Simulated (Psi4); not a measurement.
# SiS (SMILES [Si-]#[S+]): HSE06/cc-pVTZ

What is the energy change on altering one bond length of SiS at HSE06/cc-pVTZ? 

The calculation is run with Psi4 1.11.

1 further run of the same task is left out (it didn't finish).

**Experimental background.**

From NIST CCCBDB, for the gas: dipole moment 1.73 D.

The results are compared with them further down.

### Step 1. The molecule

The species is SiS (2 atoms), meant as a singlet with charge 0. SMILES: `[Si-]#[S+]`. Geometry: the measured bond length.

Bond lengths: Si1–S2 1.929 Å.

### Step 2. A single-point energy at HSE06/cc-pVTZ

Contents of ssi.xyz:

```xyz
2
SSi
Si     0.000000     0.000000     0.000000
S      0.000000     0.000000     1.929321
```

Contents of run.py:

```python
import psi4

psi4.set_memory('1600 MB')
psi4.set_num_threads(1)
psi4.core.set_output_file('output.dat', False)

with open('ssi.xyz') as f:
    atoms = ''.join(f.readlines()[2:])
mol = psi4.geometry('0 1\n' + atoms + 'symmetry c1')

psi4.set_options({
    'basis': 'cc-pVTZ',
    'reference': 'rks',
    'puream': True,
    'e_convergence': 1e-09,
    'd_convergence': 1e-08,
    'scf_type': 'pk',
    'dft_radial_points': 99,
    'dft_spherical_points': 590,
})

e, wfn = psi4.energy("hse06", return_wfn=True)
psi4.oeprop(wfn, "LOWDIN_CHARGES", "DIPOLE", "MAYER_INDICES")
print(f'total energy {e:.8f} hartree = {e * 27.211386:.5f} eV')
```

On the command line:

```console
$ python run.py
```

output.dat:

```text
[...]
  Running in c1 symmetry.
[...]
  Nuclear repulsion =   61.439073741528752
[...]
  Multiplicity = 1
[...]
  Nalpha       = 15
  Nbeta        = 15
[...]
    Number of basis functions: 68
[...]
   @RKS iter   1:  -687.39419112025223   -2.38945e-01   6.52842e-03 ADIIS/DIIS
[...]
   @RKS iter  11:  -687.49246026426874    0.00000e+00   2.98580e-10 DIIS
[...]
    Orbital Energies [Eh]
    ---------------------
    Doubly Occupied:
       1A    -89.034133     2A    -66.308031     3A     -7.986523
       4A     -5.918903     5A     -5.918903     6A     -5.918095
       7A     -5.362475     8A     -3.697196     9A     -3.697196
      10A     -3.691361    11A     -0.716567    12A     -0.436193
      13A     -0.288852    14A     -0.288852    15A     -0.280742
[...]
  @RKS Final Energy:  -687.49246026426874
   => Energetics <=
    Nuclear Repulsion Energy =             61.4390737415287518
    One-Electron Energy =               -1073.5011802548983724
    Two-Electron Energy =                 360.0060148417340429
    DFT Exchange-Correlation Energy =     -35.4363685926332579
    Empirical Dispersion Energy =           0.0000000000000000
    VV10 Nonlocal Energy =                  0.0000000000000000
    Total Energy =                       -687.4924602642688569
[...]
 Multipole Moments:
 ------------------------------------------------------------------------------------
     Multipole            Electronic (a.u.)      Nuclear  (a.u.)        Total (a.u.)
 ------------------------------------------------------------------------------------
 L = 1.  Multiply by 2.5417464519 to convert [e a0] to [Debye]
 Dipole X            :          0.0000000            0.0000000            0.0000000
 Dipole Y            :          0.0000000            0.0000000            0.0000000
 Dipole Z            :         -0.6798920            0.0013275           -0.6785645
 Magnitude           :                                                    0.6785645
[...]
```

The script printed:

```text
total energy -687.49246026 hartree = -18707.62271 eV
```

Run time: 25 s. Hardware: 1 thread of Intel Xeon Platinum 8259CL at 2.50GHz (Skylake/Cascade Lake), shared host; peak memory 0.67 GiB.

### Step 3. The distorted shape: energy and forces at HSE06/cc-pVTZ

Contents of ssi.xyz:

```xyz
2
SSi
Si     0.000000     0.000000    -1.543479
S      0.000000     0.000000     1.929321
```

Contents of run.py:

```python
import psi4

psi4.set_memory(1600000000)
psi4.set_num_threads(1)
psi4.core.set_output_file('ssi.out', False)

with open('ssi.xyz') as f:
    atoms = ''.join(f.readlines()[2:])
molecule = psi4.geometry('0 1\n' + atoms + 'symmetry c1')

psi4.set_options({
    'basis': 'cc-pVTZ',
    'reference': 'rks',
    'puream': True,
    'e_convergence': 1e-09,
    'd_convergence': 1e-08,
    'scf_type': 'pk',
    'dft_radial_points': 99,
    'dft_spherical_points': 590,
})

e, wfn = psi4.gradient('hse06', return_wfn=True)
psi4.oeprop(wfn, 'MULLIKEN_CHARGES', 'LOWDIN_CHARGES', 'MAYER_INDICES', title='HSE06')
print('gradient / Eh bohr^-1')
print(e.np.round(6))
print(f'energy = {wfn.energy():.10f} Eh')
```

On the command line:

```console
$ python run.py
```

ssi.out:

```text
[...]
  Running in c1 symmetry.
[...]
  Nuclear repulsion =   34.132600550011524
[...]
  Multiplicity = 1
[...]
  Nalpha       = 15
  Nbeta        = 15
[...]
    Number of basis functions: 68
[...]
   @RKS iter   1:  -686.60066670924971    1.23909e-02   1.05364e-02 DIIS/ADIIS
[...]
   @RKS iter  29:  -687.24907448834017   -3.75167e-12   6.55181e-09 DIIS
[...]
    Orbital Energies [Eh]
    ---------------------
    Doubly Occupied:
       1A    -89.035057     2A    -66.410955     3A     -7.978701
       4A     -5.914579     5A     -5.909578     6A     -5.909578
       7A     -5.454866     8A     -3.788922     9A     -3.788922
      10A     -3.785140    11A     -0.618308    12A     -0.487713
      13A     -0.234454    14A     -0.213114    15A     -0.213114
[...]
  @RKS Final Energy:  -687.24907448834017
   => Energetics <=
    Nuclear Repulsion Energy =             34.1326005500115244
    One-Electron Energy =               -1018.1391237116739603
    Two-Electron Energy =                 331.9941756235809294
    DFT Exchange-Correlation Energy =     -35.2367269502587064
    Empirical Dispersion Energy =           0.0000000000000000
    VV10 Nonlocal Energy =                  0.0000000000000000
    Total Energy =                       -687.2490744883401703
[...]
 Multipole Moments:
 ------------------------------------------------------------------------------------
     Multipole            Electronic (a.u.)      Nuclear  (a.u.)        Total (a.u.)
 ------------------------------------------------------------------------------------
 L = 1.  Multiply by 2.5417464519 to convert [e a0] to [Debye]
 Dipole X            :          0.0000000            0.0000000            0.0000000
 Dipole Y            :          0.0000000            0.0000000            0.0000000
 Dipole Z            :         -2.3575829            0.0023895           -2.3551934
 Magnitude           :                                                    2.3551934
[...]
  -Total Gradient:
     Atom            X                  Y                   Z
    ------   -----------------  -----------------  -----------------
       1        0.000000000000    -0.000000000000    -0.056434160356
       2       -0.000000000000    -0.000000000000     0.056438976063
[...]
  Mulliken Charges: (a.u.)
   Center  Symbol    Alpha    Beta     Spin     Total
       1    SI     6.82522  6.82522  0.00000  0.34956
       2     S     8.17478  8.17478  0.00000 -0.34956
   Total alpha = 15.00000, Total beta = 15.00000, Total charge = -0.00000
  Lowdin Charges: (a.u.)
   Center  Symbol    Alpha    Beta     Spin     Total
       1    SI     6.82760  6.82760  0.00000  0.34480
       2     S     8.17240  8.17240  0.00000 -0.34480
  Total alpha = 15.00000, Total beta = 15.00000, Total charge = -0.00000
[...]
```

On the terminal:

```text
gradient / Eh bohr^-1
[[ 0.       -0.       -0.056434]
 [-0.       -0.        0.056439]]
energy = -687.2490744883 Eh
```

It took 75 s on 1 thread of Intel Xeon Platinum 8259CL at 2.50GHz (Skylake/Cascade Lake), shared host; peak memory 0.65 GiB.

### Step 4. Outcome

Level: HSE06/cc-pVTZ.

| quantity | value |
| --- | --- |
| first shape: total energy | -687.49246 Eh |
| first shape: dipole moment | 1.72 D |
| first shape: HOMO energy | -7.64 eV |
| first shape: LUMO energy | -2.69 eV |
| first shape: HOMO–LUMO gap | 4.95 eV |
| distorted shape: total energy | -687.24907 Eh |
| distorted shape: dipole moment | 5.99 D |
| distorted shape: HOMO energy | -5.80 eV |
| distorted shape: LUMO energy | -5.00 eV |
| distorted shape: HOMO–LUMO gap | 0.80 eV |
| distorted shape: largest force on an atom | 2.902 eV/Å |
| energy change with the Si1–S2 bond stretched from 1.929 to 3.473 Å | 6.623 eV |

**Reading.** One bond (distorted shape) is far stretched, which a spin-restricted single reference describes badly; a broken-symmetry solution may lie lower. With the Si1–S2 bond stretched from 1.929 to 3.473 Å the energy rises by 6.62 eV (153 kcal/mol). The first shape isn't relaxed at this level, so the change isn't measured from a minimum. A restricted reference can't describe the breaking bond well at this length. Experiment gives 1.73 D for the dipole moment (NIST CCCBDB), so the computed value is within 0.01 D.
